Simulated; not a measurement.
**Question.** ScCuO2 in space group R-3m (No. 166; Sc on 3b, Cu on 3a, O on 6c) is relaxed with the unnamed program at the HSE06 level (PAW). What lattice parameters of the conventional cell result?

**Answer.** a = 3.223 Å, c = 17.055 Å.

**Question.** Give the free coordinates with the occupied sites.

**Answer.** In one choice of origin and axes:

```
atom  site  symmetry       x       y       z
----  ----  --------  ------  ------  ------
Sc      3b       -3m  0.0000  0.0000  0.5000
Cu      3a       -3m  0.0000  0.0000  0.0000
O       6c        3m  0.0000  0.0000  0.1074
```

**Question.** Is it a metal or does it have a gap at this level?

**Answer.** A gap of 3.63 eV, indirect.

Measured, for comparison: gap (eV) 3.93 [optical gap; temperature not stated; as given in Xiaoming Wang, Weiwei Meng, Yanfa Yan, Journal of Applied Physics (2017), arXiv:1706.03877] against 3.63. The calculation is for a static lattice.

The first step of the workflow began from a Materials Project structure, measured or hypothetical; the Crystallography Open Database files this formula in space group No. 166, but the cells were not matched. Its standing as an ambient phase is unchecked. The HSE06 relaxation kept the symmetry of its start; its stability against distortions is not shown here. No spin polarisation was allowed. The hybrid was solved on a coarse mesh, the path and, where they were found, the r²SCAN edge points; its band edges are the extreme levels among these.

Potentials: the later of the program's two PAW sets.
